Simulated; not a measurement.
# AlH₃ (singlet): wave-function methods side by side at scale of all distances = 2.012, cc-pVDZ, part 2 of 2

Gaussian basis; cc-pVDZ, core rule «outside noble gas», up to 5 orbitals frozen. Earlier steps stand in the parts before.

**11. CASSCF and NEVPT2, 2 electrons in 2 orbitals**

The input, in.yaml:

```yaml
crystal:
  periodic: [false, false, false]
  atoms:
    - {symbol: Al, position_ang: [0.000000, 0.000000, 0.000000]}
    - {symbol: H, position_ang: [3.190581, 0.030283, -0.000167]}
    - {symbol: H, position_ang: [-1.621517, 2.747977, -0.005613]}
    - {symbol: H, position_ang: [-1.569065, -2.778260, 0.005780]}
basis:
  gaussian: {orbitals: cc-pVDZ}
correlation: {method: sc_nevpt2, electrons: outside_noble_gas, active_space: {window: {electrons: 2, orbitals: 2}}}
```

Launch:

```console
$ dft run in.yaml --threads 1 --pin off --events-out ev --progress --plain --max-ram 2393MiB
```

Output, cut to the lines that bear on the results:

```text
Functional definition: HF
  name "HF"
  cite "Fock, Z. Phys. 61, 126 (1930) doi:10.1007/BF01340294"
  parent pbe
[...]
308 factors; integrals over basis functions are off by at most 5.2e-4 eV
[...]
mean field -6617.63884699 eV, -243.1937420300 hartree, gradient 1.4e-6 eV, S^2 0.000000; 7 other end points of the search recorded, 0 dependent functions left out; unrestricted orbitals would lower it
reference -6617.63884699 eV, -243.1937420300 hartree; 8, 8 occupied and 25, 25 virtual orbitals, 308 factors
state -6621.70882712 eV, -243.3433110411 hartree
state -6621.70882712 eV, -243.3433110411 hartree; corrected -6623.26523829 eV, -243.4005080969 hartree
state -6617.88829829 eV, -243.2029091965 hartree
state -6617.88829829 eV, -243.2029091965 hartree; corrected -6622.02188304 eV, -243.3548156341 hartree
state -6621.70882712 eV, -243.3433110411 hartree; corrected -6623.26523829 eV, -243.4005080969 hartree
Total energy: -6623.26523829 eV, -243.4005080969 hartree
```

Wall time 0.69 s (1 thread of Arm Neoverse V1, shared host).

From the report: 4 determinants; active occupations 1.07, 0.93.

**12. CASSCF and MRCISD+Q, 6 electrons in 7 orbitals**

Changes to in.yaml since step 11:

```diff
@@ -9,2 +9,2 @@
   gaussian: {orbitals: cc-pVDZ}
-correlation: {method: sc_nevpt2, electrons: outside_noble_gas, active_space: {window: {electrons: 2, orbitals: 2}}}
+correlation: {method: fic_mrcisd_q, electrons: outside_noble_gas, active_space: {window: {electrons: 6, orbitals: 7}, shells: [{species: Al, l: s, shell: 3}, {species: Al, l: p, shell: 3}, {species: H, l: s, shell: 1}]}}
```

Launched as before.

Output, cut to the lines that bear on the results:

```text
Functional definition: HF
  name "HF"
  cite "Fock, Z. Phys. 61, 126 (1930) doi:10.1007/BF01340294"
  parent pbe
[...]
571 factors; integrals over basis functions are off by at most 1.6e-7 eV
[...]
mean field -6617.63884280 eV, -243.1937418764 hartree, gradient 1.6e-6 eV, S^2 0.000000; 7 other end points of the search recorded, 0 dependent functions left out; unrestricted orbitals would lower it
reference -6617.63884280 eV, -243.1937418764 hartree; 8, 8 occupied and 25, 25 virtual orbitals, 571 factors
state -6623.80994664 eV, -243.4205257593 hartree
contracted CI cycle   1: correlation 0.00000000 eV, 0.0000000000 hartree, residual 4.94e0 eV
contracted CI cycle   2: correlation -0.77419668 eV, -0.0284512033 hartree, residual 1.18e0 eV
contracted CI cycle   3: correlation -0.81463235 eV, -0.0299371865 hartree, residual 3.21e-1 eV
contracted CI cycle   4: correlation -0.81719957 eV, -0.0300315303 hartree, residual 7.49e-2 eV
contracted CI cycle   5: correlation -0.81733992 eV, -0.0300366882 hartree, residual 2.18e-2 eV
contracted CI cycle   6: correlation -0.81735223 eV, -0.0300371405 hartree, residual 4.66e-3 eV
contracted CI cycle   7: correlation -0.81735280 eV, -0.0300371614 hartree, residual 1.09e-3 eV
contracted CI cycle   8: correlation -0.81735283 eV, -0.0300371625 hartree, residual 2.90e-4 eV
state -6623.80994664 eV, -243.4205257593 hartree; corrected -6624.65534568 eV, -243.4515936010 hartree
Total energy: -6624.65534568 eV, -243.4515936010 hartree
Checks for a lower state left out: starts, orbital_swaps
```

Run time: 1.2 s. Hardware: 1 thread of Arm Neoverse V1, shared host.

From the report: 321 determinants; active occupations 1.91, 1.41, 1.41, 0.79, 0.22, 0.22, 0.04.

**13. CASSCF and MRCISD+Q(relaxed), 6 electrons in 7 orbitals**

The input, in.yaml:

```yaml
crystal:
  periodic: [false, false, false]
  atoms:
    - {symbol: Al, position_ang: [0.000000, 0.000000, 0.000000]}
    - {symbol: H, position_ang: [3.190581, 0.030283, -0.000167]}
    - {symbol: H, position_ang: [-1.621517, 2.747977, -0.005613]}
    - {symbol: H, position_ang: [-1.569065, -2.778260, 0.005780]}
basis:
  gaussian: {orbitals: cc-pVDZ}
correlation: {method: fic_mrcisd_q_relaxed, electrons: outside_noble_gas, active_space: {window: {electrons: 6, orbitals: 7}, shells: [{species: Al, l: s, shell: 3}, {species: Al, l: p, shell: 3}, {species: H, l: s, shell: 1}]}}
```

Same command.

Output, cut to the lines that bear on the results:

```text
Functional definition: HF
  name "HF"
  cite "Fock, Z. Phys. 61, 126 (1930) doi:10.1007/BF01340294"
  parent pbe
[...]
571 factors; integrals over basis functions are off by at most 1.6e-7 eV
[...]
mean field -6617.63884280 eV, -243.1937418764 hartree, gradient 1.6e-6 eV, S^2 0.000000; 7 other end points of the search recorded, 0 dependent functions left out; unrestricted orbitals would lower it
reference -6617.63884280 eV, -243.1937418764 hartree; 8, 8 occupied and 25, 25 virtual orbitals, 571 factors
state -6623.80994664 eV, -243.4205257593 hartree
contracted CI cycle   1: correlation 0.00000000 eV, 0.0000000000 hartree, residual 4.94e0 eV
contracted CI cycle   2: correlation -0.77419668 eV, -0.0284512033 hartree, residual 1.28e0 eV
contracted CI cycle   3: correlation -0.82464159 eV, -0.0303050194 hartree, residual 5.25e-1 eV
[...]
contracted CI cycle   5: correlation -0.83524620 eV, -0.0306947319 hartree, residual 1.23e-1 eV
contracted CI cycle   6: correlation -0.83588183 eV, -0.0307180908 hartree, residual 6.79e-2 eV
contracted CI cycle   7: correlation -0.83604815 eV, -0.0307242029 hartree, residual 3.91e-2 eV
contracted CI cycle   8: correlation -0.83610483 eV, -0.0307262858 hartree, residual 2.22e-2 eV
contracted CI cycle   9: correlation -0.83612164 eV, -0.0307269034 hartree, residual 1.22e-2 eV
contracted CI cycle  10: correlation -0.83612723 eV, -0.0307271088 hartree, residual 6.67e-3 eV
contracted CI cycle  11: correlation -0.83612901 eV, -0.0307271745 hartree, residual 3.86e-3 eV
contracted CI cycle  12: correlation -0.83612949 eV, -0.0307271920 hartree, residual 1.76e-3 eV
contracted CI cycle  13: correlation -0.83612959 eV, -0.0307271957 hartree, residual 8.34e-4 eV
state -6623.80994664 eV, -243.4205257593 hartree; corrected -6624.67636014 eV, -243.4523658680 hartree
Total energy: -6624.67636014 eV, -243.4523658680 hartree
Checks for a lower state left out: starts, orbital_swaps
```

Run time: 1.4 s. Hardware: 1 thread of Arm Neoverse V1, shared host.

From the report: 321 determinants; active occupations 1.91, 1.41, 1.41, 0.79, 0.22, 0.22, 0.04.

**14. CASSCF and NEVPT2, 6 electrons in 7 orbitals**

The input, in.yaml:

```yaml
crystal:
  periodic: [false, false, false]
  atoms:
    - {symbol: Al, position_ang: [0.000000, 0.000000, 0.000000]}
    - {symbol: H, position_ang: [3.190581, 0.030283, -0.000167]}
    - {symbol: H, position_ang: [-1.621517, 2.747977, -0.005613]}
    - {symbol: H, position_ang: [-1.569065, -2.778260, 0.005780]}
basis:
  gaussian: {orbitals: cc-pVDZ}
correlation: {method: sc_nevpt2, electrons: outside_noble_gas, active_space: {window: {electrons: 6, orbitals: 7}, shells: [{species: Al, l: s, shell: 3}, {species: Al, l: p, shell: 3}, {species: H, l: s, shell: 1}]}}
```

Same command.

Output, cut to the lines that bear on the results:

```text
Functional definition: HF
  name "HF"
  cite "Fock, Z. Phys. 61, 126 (1930) doi:10.1007/BF01340294"
  parent pbe
[...]
571 factors; integrals over basis functions are off by at most 1.6e-7 eV
[...]
mean field -6617.63884280 eV, -243.1937418764 hartree, gradient 1.6e-6 eV, S^2 0.000000; 7 other end points of the search recorded, 0 dependent functions left out; unrestricted orbitals would lower it
reference -6617.63884280 eV, -243.1937418764 hartree; 8, 8 occupied and 25, 25 virtual orbitals, 571 factors
state -6623.80994664 eV, -243.4205257593 hartree
state -6623.80994664 eV, -243.4205257593 hartree; corrected -6624.41167715 eV, -243.4426389478 hartree
Total energy: -6624.41167715 eV, -243.4426389478 hartree
Checks for a lower state left out: starts, orbital_swaps
```

Run time: 0.69 s. Hardware: 1 thread of Arm Neoverse V1, shared host.

From the report: 321 determinants; active occupations 1.91, 1.41, 1.41, 0.79, 0.22, 0.22, 0.04.

**15. Full CI**

Changes to in.yaml since step 14:

```diff
@@ -9,2 +9,2 @@
   gaussian: {orbitals: cc-pVDZ}
-correlation: {method: sc_nevpt2, electrons: outside_noble_gas, active_space: {window: {electrons: 6, orbitals: 7}, shells: [{species: Al, l: s, shell: 3}, {species: Al, l: p, shell: 3}, {species: H, l: s, shell: 1}]}}
+correlation: {method: fci, electrons: outside_noble_gas}
```

Same command.

Output, cut to the lines that bear on the results:

```text
Functional definition: HF
  name "HF"
  cite "Fock, Z. Phys. 61, 126 (1930) doi:10.1007/BF01340294"
  parent pbe
[...]
571 factors; integrals over basis functions are off by at most 1.6e-7 eV
[...]
mean field -6617.63884280 eV, -243.1937418764 hartree, gradient 1.6e-6 eV, S^2 0.000000; 7 other end points of the search recorded, 0 dependent functions left out; unrestricted orbitals would lower it
determinant -6617.63884280 eV, -243.1937418764 hartree, with singles and doubles -6623.72508012 eV, -243.4174069723 hartree
determinant -6615.88623067 eV, -243.1293345684 hartree, with singles and doubles -6622.06236530 eV, -243.3563033297 hartree
unrestricted determinant -6622.69559696 eV, -243.3795741638 hartree, S^2 1.8154
5 core orbitals not correlated: weight in the atoms' cores, before any rotation towards them, 1.000 or more for the frozen orbitals, at most 0.000 for the correlated occupied ones
reference -6617.63884280 eV, -243.1937418764 hartree; 3, 3 occupied and 25, 25 virtual orbitals, 571 factors
state -6624.65506246 eV, -243.4515831930 hartree
Total energy: -6624.65506246 eV, -243.4515831930 hartree
```

It took 16 s on 1 thread of Arm Neoverse V1, shared host; peak memory 0.31 GiB.

From the report: 2,701,046 determinants, symmetry A1.

**16. How many determinants matter**

Natural occupations of the FCI state about the gap (report; correlated orbitals 1 to 10): 1.890, 1.394, 1.394, 0.798, 0.220, 0.220, 0.042, 0.008, 0.008, 0.005. The count of effectively unpaired electrons, Σ n²(2 − n)², is 2.70; a single determinant of this spin has 0.

**17. All levels against the top one**

The yardstick is full CI for this spin, exact in this basis with these frozen cores. Rows without a time come out of other runs: HF, MP2 and CCSD of CCSD(T), CCSDT of CCSDT(Q), CASSCF and MRCISD of the multireference runs.

Differences are taken before rounding.

```csv
method,energy from the lowest RHF (kcal/mol),from FCI (kcal/mol),time
RHF,0.00,+161.80,
UHF,-116.61,+45.19,
RMP2,-97.96,+63.84,
UMP2,-138.06,+23.74,
CISD,-123.02,+38.78,0.72 s
RCCSD,-140.20,+21.60,
UCCSD,-154.55,+7.25,
RCCSD(T),-157.72,+4.08,1.1 s
UCCSD(T),-156.36,+5.43,4.7 s
BCCD(T),-158.40,+3.40,1.3 s
RCCSDT,-160.02,+1.77,
RCCSDT(Q),-162.62,-0.82,2.5 s
RCCSDTQ,-161.88,-0.09,21 s
CASSCF valence,-142.31,+19.49,
NEVPT2 valence,-156.19,+5.61,0.69 s
MRCISD valence,-161.16,+0.64,
MRCISD+Q valence,-161.80,-0.01,1.2 s
MRCISD+Q(relaxed) valence,-162.29,-0.49,1.4 s
FCI,-161.80,0,16 s
```

Among the levels timed on like hardware and quicker than the yardstick, those that no quicker one beats, quickest first: NEVPT2 valence (0.69 s, +5.61 kcal/mol); RCCSD(T) (1.1 s, +4.08 kcal/mol); MRCISD+Q valence (1.2 s, -0.01 kcal/mol).

Not comparable, so not listed: CCSDT(Q) on UHF; CASSCF and MRCISD+Q, 2 electrons in 2 orbitals (they don't share determinant, frozen orbitals or solution with the rows shown, or repeat one).

Left out of the table: CASSCF pair, NEVPT2 pair (the active space lost an orbital or holds another state than full CI finds).


**18. What came out**

The summary covers parts 1 to 2.

| quantity | value |
| --- | --- |
| FCI below the RHF energy | -7.0162 eV |
| RMP2 from FCI | +63.84 kcal/mol |
| UMP2 from FCI | +23.74 kcal/mol |
| RCCSD from FCI | +21.60 kcal/mol |
| RCCSD(T) from FCI | +4.08 kcal/mol |
| UCCSD(T) from FCI | +5.43 kcal/mol |
| RCCSDT(Q) from FCI | -0.82 kcal/mol |
| NEVPT2 valence from FCI | +5.61 kcal/mol |
| MRCISD+Q valence from FCI | -0.01 kcal/mol |
| MRCISD+Q(relaxed) valence from FCI | -0.49 kcal/mol |
| levels within 1 kcal/mol (43 meV) | RCCSDT(Q), RCCSDTQ, MRCISD valence, MRCISD+Q valence, MRCISD+Q(relaxed) valence |
| T1 diagnostic | 0.068 |
| effectively unpaired electrons | 2.70 |

In words: RCCSD(T) misses by +4.08 kcal/mol, 2.5 % of the correlation energy. CCSD(T) misses by +4.08 kcal/mol on the restricted determinant and by +5.43 kcal/mol on the unrestricted one; the two need not hold the same state or core. RCCSDT(Q), RCCSDTQ, MRCISD+Q(relaxed) valence fall below full CI, which methods that aren't variational can do. With 2.7 effectively unpaired electrons against 0 the state is strongly multireference. Of the multireference levels listed MRCISD+Q valence comes nearest in total energy (-0.01 kcal/mol), which doesn't show that its space is the better one. These misses are within one basis, not against nature.

MRCISD+Q valence reaches 0.01 kcal/mol from the reference in 1.2 s, where FCI took 16 s; the quickest level in the cost chart, NEVPT2 valence, takes 0.69 s and misses by 5.61 kcal/mol.
